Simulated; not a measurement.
Q: Al (fcc (Cu type), Fm-3m) is relaxed with r²SCAN+D4 (plane waves, PAW). What lattice parameters of the conventional cell result?

A: a = 3.975 Å.

Measured, for comparison: a (Å) 4.018 [static lattice; 0 K; as given in Daniel Mejia-Rodriguez, S. B. Trickey, Physical review. B. (2018), arXiv:1807.09216] against 3.975. The calculation is for a static lattice.

Symmetry was held in the r²SCAN+D4 relaxation. The pairwise dispersion correction was not fitted to metals.

Potentials: the earlier of the program's two PAW sets. The files were generated under PBE; for other functionals the program regenerates the frozen cores, and for LDA and PBEsol the local potential too.
